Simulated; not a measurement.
**Ladder of methods for the lattice parameter a of fcc Pd**

Reference value: 3.876 Å (measured, static lattice: zero-point anharmonic expansion removed; as tabulated in Mejia-Rodriguez and Trickey (2018), arXiv:1807.09216).

### Question
Which of these levels comes closest to the reference?
A. B3LYP (VWN-RPA form)
B. LDA
C. r²SCAN-D4
D. Hartree–Fock

### Answer
C, r²SCAN-D4

```csv
level (code),value (Å),error (%)
LDA,3.840,-0.93
r²SCAN-D4,3.899,+0.59
B3LYP (VWN-RPA form),3.988,+2.89
Hartree–Fock,4.878,+26
```

Closest of the ranked levels: r²SCAN-D4 (+0.59 %). Farthest off among them: Hartree–Fock (+26 %). Every level misses the reference by more than 0.3 %.

The crystal itself was run without spin with LDA, r²SCAN-D4, B3LYP (VWN-RPA form), Hartree–Fock; a magnetic state was not tried in these runs. Hartree–Fock ended in an insulating state (gap 5.2 eV) that is barely bound (bulk modulus about 4 GPa), not in the metal, hence its far too large cell. Cutoffs and k meshes differ between the levels. The program's density-functional and Hartree–Fock values are scalar-relativistic unless marked +SOC, with PAW data made under PBE.

Differences are worked out from the printed values.
